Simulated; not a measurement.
Zinc-blende GaAs, relaxed (plane waves) with several semilocal functionals. Each gives its own volume and its own elastic constant C11:

```json
[
 {"level": "LDA", "V0 (Å³/atom)": "21.987", "elastic constant C11 (GPa)": "117.0", "ln V0": "3.0905", "ln C11": "4.7622"},
 {"level": "r²SCAN+rVV10", "V0 (Å³/atom)": "22.501", "elastic constant C11 (GPa)": "119.4", "ln V0": "3.1136", "ln C11": "4.7825"},
 {"level": "PBEsol", "V0 (Å³/atom)": "22.654", "elastic constant C11 (GPa)": "109.6", "ln V0": "3.1203", "ln C11": "4.6968"},
 {"level": "r²SCAN", "V0 (Å³/atom)": "22.746", "elastic constant C11 (GPa)": "117.2", "ln V0": "3.1244", "ln C11": "4.7639"},
 {"level": "revPBE", "V0 (Å³/atom)": "24.229", "elastic constant C11 (GPa)": "94.74", "ln V0": "3.1876", "ln C11": "4.5511"}
]
```

Question: Fit a straight line to ln C11 against ln V0. What does it predict for PBE, whose volume is 23.702 Å³/atom?

Answer: With x = ln V0 and y = ln C11: means 3.12728 and 4.71130; Σ(Δx Δy) = -0.01256, Σ(Δx²) = 0.005235, so the slope is -2.40. At x = 3.1656 the line gives y = 4.71130 + (-2.40) × (3.1656 − 3.12728) = 4.6193, or 101.4 GPa. The run with PBE gives 99.37 GPa, -2.0 % from the line. The rows used scatter about it by up to 4.7 %, while the largest value lies 26 % above the smallest.

Measured: 119 GPa (measured, temperature not stated, not corrected to a static lattice; as tabulated in Bastos et al. (2018), arXiv:1801.07526).

The program's density-functional and Hartree–Fock values are scalar-relativistic unless marked +SOC, with PAW data made under PBE.

The program is an electronic-structure code.
